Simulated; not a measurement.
# BH₂O+ (singlet): correlated methods under varied settings

What do other methods and options give for BH₂O+ (singlet) at this geometry, and how long do they take?

The runs use an electronic-structure code, Gaussian basis; the settings change from run to run.

27 further runs of the same task are left out: 15 for a known fault of the program, 4 that didn't finish, 8 set aside as unsound or not needed. Runs told in other sessions of the task aren't counted.

### Step 1. The system

The geometry is a PBE0/def2-TZVP stationary point (not a proven minimum) of the parent state, kept for this charge and spin.

4 atoms, charge 1, spin multiplicity 1.

Atoms are counted from 1 here; the program's logs count them from 0.

Bond lengths: B1–O2 1.333 Å, B1–H3 1.201 Å, O2–H4 0.961 Å. Angles: O2–B1–H3 121.0°, B1–O2–H4 114.7°.

Coordinates:

```csv
atom,x (Å),y (Å),z (Å)
B1,0.0000,-0.2384,0.7416
O2,0.0000,0.1607,-0.5303
H3,0.0000,0.5590,1.6392
H4,0.0000,-0.5526,-1.1750
```

### Step 2. CASSCF(8,6)/6-31G

in.yaml

```yaml
crystal:
  periodic: [false, false, false]
  atoms:
    - {symbol: B, position_ang: [0.000000, -0.238444, 0.741561]}
    - {symbol: O, position_ang: [0.000000, 0.160716, -0.530327]}
    - {symbol: H, position_ang: [0.000000, 0.558957, 1.639208]}
    - {symbol: H, position_ang: [0.000000, -0.552553, -1.174989]}
basis:
  gaussian: {orbitals: 6-31G}
total_charge: 1
correlation: {active_space: {window: {electrons: 8, orbitals: 6}}}
output: {forces: true}
```

On the command line:

```console
$ dft run in.yaml --threads 1 --pin off --events-out ev --progress --plain --max-ram 2393MiB
```

Standard output:

```text
Functional definition: HF
  name "HF"
  cite "Fock, Z. Phys. 61, 126 (1930) doi:10.1007/BF01340294"
  parent pbe
  exchange = exact_x
  correlation = 0
265 factors; integrals over basis functions are off by at most 2.7e-4 eV
mean field evaluation 1: about -2722.6077 eV, gradient 6.2e1 eV
mean field evaluation 2: about -2722.6107 eV, gradient 6.2e1 eV
mean field evaluation 4: about -2730.1397 eV, gradient 3.2e0 eV
mean field evaluation 8: about -2730.1853 eV, gradient 4.6e-4 eV
mean field -2730.18534758 eV, -100.3324609376 hartree, gradient 7.6e-6 eV, S^2 0.000000; 0 other end points of the search recorded, 0 dependent functions left out
reference -2730.18534758 eV, -100.3324609376 hartree; 7, 7 occupied and 15, 15 virtual orbitals, 265 factors
state -2731.89355880 eV, -100.3952365418 hartree
the calculation of the forces begins
Total energy: -2731.89355880 eV, -100.3952365418 hartree
Atom 0 at     0.000000    -0.238444     0.741561 Å, force     0.000000     5.356819    -1.095744 eV/Å
Atom 1 at     0.000000     0.160716    -0.530327 Å, force    -0.000000    -3.941056     2.237802 eV/Å
Atom 2 at     0.000000     0.558957     1.639208 Å, force    -0.000000    -1.987738     0.791809 eV/Å
Atom 3 at     0.000000    -0.552553    -1.174989 Å, force    -0.000000     0.571975    -1.933868 eV/Å
Dipole moment:    -0.000000    -0.655159     0.332080 e Å
```

Run time: 0.45 s. Hardware: 1 thread of AMD EPYC 7B13, shared host.

From the report: 225 determinants; active occupations 2.00, 2.00, 1.97, 1.97, 0.03, 0.03.

### Step 3. CISD/aug-cc-pVDZ

Changes to in.yaml since step 2:

```diff
@@ -8,5 +8,4 @@
 basis:
-  gaussian: {orbitals: 6-31G}
+  gaussian: {orbitals: aug-cc-pVDZ}
 total_charge: 1
-correlation: {active_space: {window: {electrons: 8, orbitals: 6}}}
-output: {forces: true}
+correlation: {active_space: {ras: {orbitals: [5, 0, 57], electrons: 10, max_holes: 2, max_particles: 2}, fixed_orbitals: true}}
```

The command is unchanged.

Standard output:

```text
Functional definition: HF
  name "HF"
  cite "Fock, Z. Phys. 61, 126 (1930) doi:10.1007/BF01340294"
  parent pbe
  exchange = exact_x
  correlation = 0
615 factors; integrals over basis functions are off by at most 7.5e-4 eV
mean field evaluation 1: about -2723.6507 eV, gradient 6.7e1 eV
mean field evaluation 2: about -2723.6502 eV, gradient 6.7e1 eV
mean field evaluation 4: about -2731.9764 eV, gradient 4.0e0 eV
mean field evaluation 8: about -2732.0336 eV, gradient 4.9e-4 eV
mean field -2732.03358771 eV, -100.4003825095 hartree, gradient 1.6e-6 eV, S^2 0.000000; 0 other end points of the search recorded, 0 dependent functions left out
reference -2732.03358771 eV, -100.4003825095 hartree; 7, 7 occupied and 57, 57 virtual orbitals, 615 factors
state -2739.20350782 eV, -100.6638722137 hartree
Total energy: -2739.20350782 eV, -100.6638722137 hartree
```

Wall time 1.8 s (1 thread of AMD EPYC 7B13, shared host).

From the report: 59,780 determinants.

### Step 4. MP2 on UHF/cc-pVDZ

Changes to in.yaml since step 3:

```diff
@@ -8,4 +8,5 @@
 basis:
-  gaussian: {orbitals: aug-cc-pVDZ}
+  gaussian: {orbitals: cc-pVDZ}
 total_charge: 1
-correlation: {active_space: {ras: {orbitals: [5, 0, 57], electrons: 10, max_holes: 2, max_particles: 2}, fixed_orbitals: true}}
+magnetization: {spin_polarized: true, initial_magnetization: 0}
+correlation: {method: mp2, electrons: outside_noble_gas}
```

The command is unchanged.

Standard output:

```text
Functional definition: HF
  name "HF"
  cite "Fock, Z. Phys. 61, 126 (1930) doi:10.1007/BF01340294"
  parent pbe
  exchange = exact_x
  correlation = 0
346 factors; integrals over basis functions are off by at most 1.4e-3 eV
mean field evaluation 1: about -2724.4103 eV, gradient 4.4e1 eV
mean field evaluation 2: about -2724.4109 eV, gradient 4.4e1 eV
mean field evaluation 4: about -2731.8454 eV, gradient 2.4e0 eV
mean field evaluation 8: about -2731.8897 eV, gradient 4.7e-4 eV
mean field evaluation 16: about -2727.8143 eV, gradient 4.1e-5 eV
mean field -2731.88974974 eV, -100.3950965617 hartree, gradient 1.3e-6 eV, S^2 0.000000; 3 other end points of the search recorded, 0 dependent functions left out
2 core orbitals not correlated: weight in the atoms' cores, before any rotation towards them, 1.000 or more for the frozen orbitals, at most 0.000 for the correlated occupied ones
reference -2731.88974974 eV, -100.3950965617 hartree; 5, 5 occupied and 31, 31 virtual orbitals, 346 factors
second order -7.03974826 eV of doubles, -0.00000000 eV of singles
Total energy: -2738.92949801 eV, -100.6538025386 hartree
```

It took 0.24 s on 1 thread of AMD EPYC 7B13, shared host.

From the report: ⟨S²⟩ of the determinant 0.000 (pure singlet: 0.00).

### Step 5. HF/cc-pVDZ

Changes to in.yaml since step 4:

```diff
@@ -8,5 +8,7 @@
 basis:
-  gaussian: {orbitals: cc-pVDZ}
+  gaussian: {orbitals: cc-pVDZ, point_charges: [{charge: 0.50, position_ang: [4.126, -0.755, -0.243]}]}
 total_charge: 1
-magnetization: {spin_polarized: true, initial_magnetization: 0}
-correlation: {method: mp2, electrons: outside_noble_gas}
+magnetization: {spin_polarized: false}
+hamiltonian: {xc: hf}
+scf: {lower_state_search: off}
+output: {orbitals: {seedname: orbitals}}
```

Same command.

Standard output:

```text
Functional definition: HF
  name "HF"
  cite "Fock, Z. Phys. 61, 126 (1930) doi:10.1007/BF01340294"
  parent pbe
  exchange = exact_x
  correlation = 0
these checks for a lower state are left out or cut short: stability, starts, cluster_reference, orbital_swaps, neighbouring_geometries, increment
346 factors; integrals over basis functions are off by at most 1.0e-3 eV
mean field evaluation 1: about -2722.7420 eV, gradient 6.3e1 eV
mean field evaluation 2: about -2722.7426 eV, gradient 6.3e1 eV
mean field evaluation 4: about -2730.1841 eV, gradient 3.4e0 eV
mean field evaluation 8: about -2730.2289 eV, gradient 5.9e-4 eV
mean field -2730.22886478 eV, -100.3340601652 hartree, gradient 2.4e-6 eV, S^2 0.000000; 0 other end points of the search recorded, 0 dependent functions left out
reference -2730.22886478 eV, -100.3340601652 hartree; 7, 7 occupied and 31, 31 virtual orbitals, 346 factors
Total energy: -2730.22886478 eV, -100.3340601652 hartree
Checks for a lower state left out: stability, starts, cluster_reference, orbital_swaps, neighbouring_geometries, increment
```

It took 0.12 s on 1 thread of AMD EPYC 7B13, shared host.

### Step 6. CISD/cc-pVDZ

in.yaml

```yaml
crystal:
  periodic: [false, false, false]
  atoms:
    - {symbol: B, position_ang: [0.000000, -0.238444, 0.741561]}
    - {symbol: O, position_ang: [0.000000, 0.160716, -0.530327]}
    - {symbol: H, position_ang: [0.000000, 0.558957, 1.639208]}
    - {symbol: H, position_ang: [0.000000, -0.552553, -1.174989]}
basis:
  gaussian: {orbitals: cc-pVDZ, point_charges: [{charge: -0.50, position_ang: [3.224, 0.477, 0.512]}]}
total_charge: 1
correlation: {active_space: {ras: {orbitals: [7, 0, 31], electrons: 14, max_holes: 2, max_particles: 2}, fixed_orbitals: true}}
```

The command is unchanged.

Standard output:

```text
Functional definition: HF
  name "HF"
  cite "Fock, Z. Phys. 61, 126 (1930) doi:10.1007/BF01340294"
  parent pbe
  exchange = exact_x
  correlation = 0
346 factors; integrals over basis functions are off by at most 1.0e-3 eV
mean field evaluation 1: about -2726.4750 eV, gradient 6.3e1 eV
mean field evaluation 2: about -2726.4755 eV, gradient 6.3e1 eV
mean field evaluation 4: about -2733.8969 eV, gradient 3.4e0 eV
mean field evaluation 8: about -2733.9413 eV, gradient 5.6e-4 eV
mean field -2733.94126002 eV, -100.4704881737 hartree, gradient 2.5e-6 eV, S^2 0.000000; 0 other end points of the search recorded, 0 dependent functions left out
reference -2733.94126002 eV, -100.4704881737 hartree; 7, 7 occupied and 31, 31 virtual orbitals, 346 factors
state -2740.97899342 eV, -100.7291201059 hartree
Total energy: -2740.97899342 eV, -100.7291201059 hartree
```

Wall time 1 s (1 thread of AMD EPYC 7B13, shared host).

From the report: 67,054 determinants.

### Step 7. BCCD on RHF/def2-mTZVP

in.yaml

```yaml
crystal:
  periodic: [false, false, false]
  atoms:
    - {symbol: B, position_ang: [0.000000, -0.238444, 0.741561]}
    - {symbol: O, position_ang: [0.000000, 0.160716, -0.530327]}
    - {symbol: H, position_ang: [0.000000, 0.558957, 1.639208]}
    - {symbol: H, position_ang: [0.000000, -0.552553, -1.174989]}
basis:
  gaussian: {orbitals: def2-mTZVP}
total_charge: 1
magnetization: {spin_polarized: false}
correlation: {method: bccd, electrons: outside_noble_gas, diis_vectors: 2}
scf: {lower_state_search: off}
```

The command is unchanged.

Standard output, cut to the lines that bear on the results:

```text
Functional definition: HF
  name "HF"
  cite "Fock, Z. Phys. 61, 126 (1930) doi:10.1007/BF01340294"
  parent pbe
[...]
459 factors; integrals over basis functions are off by at most 1.0e-3 eV
[...]
mean field -2732.59767561 eV, -100.4211123573 hartree, gradient 3.8e-6 eV, S^2 0.000000; 0 other end points of the search recorded, 0 dependent functions left out
2 core orbitals not correlated: weight in the atoms' cores, before any rotation towards them, 1.000 or more for the frozen orbitals, at most 0.000 for the correlated occupied ones
reference -2732.59767561 eV, -100.4211123573 hartree; 5, 5 occupied and 42, 42 virtual orbitals, 459 factors
second order -7.20082385 eV of doubles, -0.00000000 eV of singles
cycle   1  -7.13417688 eV  change    6.7e-2 eV  update   9.6e-2
[...]
cycle  13  -7.45364982 eV  change   -4.9e-6 eV  update   1.8e-6
Total energy: -2740.05132542 eV, -100.6950289358 hartree
Checks for a lower state left out: stability, starts, cluster_reference, orbital_swaps, neighbouring_geometries, increment
```

Run time: 0.6 s. Hardware: 1 thread of AMD EPYC 7B13, shared host.

From the report: correlation -7.4536 eV; largest double amplitude 0.06.

### Step 8. BCCD on UHF/STO-3G

Changes to in.yaml since step 7:

```diff
@@ -8,6 +8,6 @@
 basis:
-  gaussian: {orbitals: def2-mTZVP}
+  gaussian: {orbitals: STO-3G}
 total_charge: 1
-magnetization: {spin_polarized: false}
-correlation: {method: bccd, electrons: outside_noble_gas, diis_vectors: 2}
-scf: {lower_state_search: off}
+magnetization: {spin_polarized: true, initial_magnetization: 0}
+correlation: {method: bccd, electrons: all}
+accuracy: high
```

Launched as before.

Standard output, cut to the lines that bear on the results:

```text
Functional definition: HF
  name "HF"
  cite "Fock, Z. Phys. 61, 126 (1930) doi:10.1007/BF01340294"
  parent pbe
[...]
187 factors; integrals over basis functions are off by at most 3.1e-8 eV
[...]
mean field -2696.55980196 eV, -99.0967449281 hartree, gradient 2.9e-8 eV, S^2 0.000000; 2 other end points of the search recorded, 0 dependent functions left out
determinant -2696.55980196 eV, -99.0967449281 hartree, with singles and doubles -2699.86507272 eV, -99.2182113881 hartree
determinant -2693.16442766 eV, -98.9719672240 hartree, with singles and doubles -2694.79791269 eV, -99.0319966917 hartree
reference -2696.55980196 eV, -99.0967449281 hartree; 7, 7 occupied and 5, 5 virtual orbitals, 187 factors
second order -2.86736635 eV of doubles, -0.00000000 eV of singles
cycle   1  -3.23105215 eV  change    7.4e-2 eV  update   3.9e-2
[...]
cycle  18  -3.21237318 eV  change   -1.7e-9 eV  update  7.0e-10
Total energy: -2699.77217513 eV, -99.2147974649 hartree
```

It took 0.45 s on 1 thread of AMD EPYC 7B13, shared host.

From the report: ⟨S²⟩ of the determinant 0.000 (pure singlet: 0.00); correlation -3.2124 eV; largest double amplitude 0.09.

### Step 9. CCSD on RHF/STO-3G

Changes to in.yaml since step 8:

```diff
@@ -10,4 +10,4 @@
 total_charge: 1
-magnetization: {spin_polarized: true, initial_magnetization: 0}
-correlation: {method: bccd, electrons: all}
-accuracy: high
+magnetization: {spin_polarized: false}
+correlation: {method: ccsd, electrons: outside_noble_gas}
+output: {forces: true}
```

The command is unchanged.

Standard output, cut to the lines that bear on the results:

```text
Functional definition: HF
  name "HF"
  cite "Fock, Z. Phys. 61, 126 (1930) doi:10.1007/BF01340294"
  parent pbe
[...]
161 factors; integrals over basis functions are off by at most 6.3e-5 eV
[...]
mean field -2696.55973385 eV, -99.0967424251 hartree, gradient 1.5e-6 eV, S^2 0.000000; 0 other end points of the search recorded, 0 dependent functions left out
2 core orbitals not correlated: weight in the atoms' cores, before any rotation towards them, 1.000 or more for the frozen orbitals, at most 0.000 for the correlated occupied ones
reference -2696.55973385 eV, -99.0967424251 hartree; 5, 5 occupied and 5, 5 virtual orbitals, 161 factors
second order -2.85050411 eV of doubles, -0.00000000 eV of singles
cycle   1  -2.86348807 eV  change   -1.3e-2 eV  update   1.4e-1
[...]
cycle  11  -3.29007700 eV  change    2.0e-6 eV  update   2.2e-6
[...]
Total energy: -2699.84981085 eV, -99.2176505248 hartree
Atom 0 at     0.000000    -0.238444     0.741561 Å, force    -0.000000     4.419795    -3.418951 eV/Å
Atom 1 at     0.000000     0.160716    -0.530327 Å, force     0.000000    -0.872208     5.771317 eV/Å
Atom 2 at     0.000000     0.558957     1.639208 Å, force    -0.000000    -1.192056     1.359542 eV/Å
Atom 3 at     0.000000    -0.552553    -1.174989 Å, force     0.000000    -2.355531    -3.711909 eV/Å
Dipole moment:     0.000000    -0.510101     0.136910 e Å
```

Run time: 0.15 s. Hardware: 1 thread of AMD EPYC 7B13, shared host.

From the report: correlation -3.2901 eV; T1 0.036; largest double amplitude 0.09.

### Step 10. CASSCF(6,3)/cc-pVDZ

Changes to in.yaml since step 9:

```diff
@@ -8,6 +8,5 @@
 basis:
-  gaussian: {orbitals: STO-3G}
+  gaussian: {orbitals: cc-pVDZ, fitting: {mean_field: def2-universal-jkfit}, point_charges: [{charge: -0.50, position_ang: [3.268, 0.549, -0.619]}]}
 total_charge: 1
-magnetization: {spin_polarized: false}
-correlation: {method: ccsd, electrons: outside_noble_gas}
+correlation: {active_space: {window: {electrons: 6, orbitals: 3}}}
 output: {forces: true}
```

Same command.

Standard output, cut to the lines that bear on the results:

```text
Functional definition: HF
  name "HF"
  cite "Fock, Z. Phys. 61, 126 (1930) doi:10.1007/BF01340294"
  parent pbe
[...]
188 factors; integrals over basis functions are off by at most 2.7e-1 eV
[...]
mean field -2733.78831735 eV, -100.4648676345 hartree, gradient 2.6e-6 eV, S^2 0.000000; 0 other end points of the search recorded, 0 dependent functions left out
reference -2733.78831735 eV, -100.4648676345 hartree; 7, 7 occupied and 31, 31 virtual orbitals, 188 factors
state -2733.78831735 eV, -100.4648676345 hartree
[...]
Total energy: -2733.78831735 eV, -100.4648676345 hartree
Atom 0 at     0.000000    -0.238444     0.741561 Å, force     0.510822     5.546757    -4.636129 eV/Å
Atom 1 at     0.000000     0.160716    -0.530327 Å, force    -0.310923    -4.077158     4.103598 eV/Å
Atom 2 at     0.000000     0.558957     1.639208 Å, force    -0.021069    -1.757988     1.194176 eV/Å
Atom 3 at     0.000000    -0.552553    -1.174989 Å, force     0.248252     0.458276    -0.809083 eV/Å
Dipole moment:     0.048286    -0.599150     0.429711 e Å
```

Wall time 0.21 s (1 thread of AMD EPYC 7B13, shared host).

From the report: 1 determinant; active occupations 2.00, 2.00, 2.00. With so small a space the active step adds no correlation: the energy is the mean field's.

### Step 11. The runs in one table

Where basis and cores are those of an earlier RCCSDT(Q)/cc-pVDZ run (-2739.5745 eV), and the records show the same count of frozen orbitals and kind of state, the miss against it is given; a blank cell means that this couldn't be shown.

```
                                      level         correlated  functions  energy (eV)  from RCCSDT(Q) (meV)    time
                          CASSCF(8,6)/6-31G                            22   -2731.8936                        0.45 s
                           CISD/aug-cc-pVDZ            valence         64   -2739.2035                         1.8 s
                         MP2 on UHF/cc-pVDZ  outside noble gas         38   -2738.9295                 645.0  0.24 s
         HF/cc-pVDZ (beside a point charge)                            38   -2730.2289                        0.12 s
       CISD/cc-pVDZ (beside a point charge)                all         38   -2740.9790                           1 s
                     BCCD on RHF/def2-mTZVP  outside noble gas         49   -2740.0513                         0.6 s
                         BCCD on UHF/STO-3G                all         12   -2699.7722                        0.45 s
                         CCSD on RHF/STO-3G  outside noble gas         12   -2699.8498                        0.15 s
CASSCF(6,3)/cc-pVDZ (beside a point charge)                            38   -2733.7883                        0.21 s
```

### Step 12. Outcome

```
quantity                                       value
    runs                                           9
quickest  HF/cc-pVDZ (beside a point charge), 0.12 s
 slowest                     CISD/aug-cc-pVDZ, 1.8 s
```

What this shows: Total energies in different bases, with other cores or another treatment of relativity can't be set against each other. CISD/aug-cc-pVDZ took 15 times as long as HF/cc-pVDZ (beside a point charge); the jobs differ in more than the method.
